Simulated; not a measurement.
We consider chalcopyrite CdSnP2, described by PBE-D4 (PAW).

Numerical settings: plane-wave cutoff 520 eV, 8×8×8 k mesh, Fermi–Dirac smearing 0.01 eV, scalar-relativistic PAW data made under PBE.

Shape and atoms are relaxed at each volume.

The direct gap at Γ against volume; x = 100 ln(V/25.216 Å³). One gap is withheld.

| V (Å³/atom) | x | gap (eV) |
|---|---|---|
| 24.208 | -4.08 | 0.603 |
| 24.712 | -2.02 | 0.509 |
| 25.216 | 0.00 | 0.418 |
| 25.721 | 1.98 | 0.329 |
| 26.225 | 3.92 | ? |

Question: Fit a straight line to the rows shown, give the volume deformation potential and predict the withheld gap.

Answer: Means of the 4 rows: x̄ = -1.030, ȳ = 0.4647 eV. Σ(x − x̄)(y − ȳ) = -0.9222 and Σ(x − x̄)² = 20.404, so the slope is -0.0452 eV per unit of x, and dE_g/d ln V = -4.5 eV. At x = 3.92: 0.4647 + (-0.0452) × (3.92 − (-1.030)) = 0.241 eV. The run gives 0.243 eV, 0.002 eV above the line.

Measured, for comparison: band gap 1.17 eV (temperature not stated, not corrected to a static lattice, direct or pseudo-direct at Γ; as tabulated in Ghosh et al. (2024), arXiv:2401.16805).

Spin–orbit coupling is not included.

Note: the relaxation could not lower the start's symmetry, so the cell can be a saddle point above a distorted one.
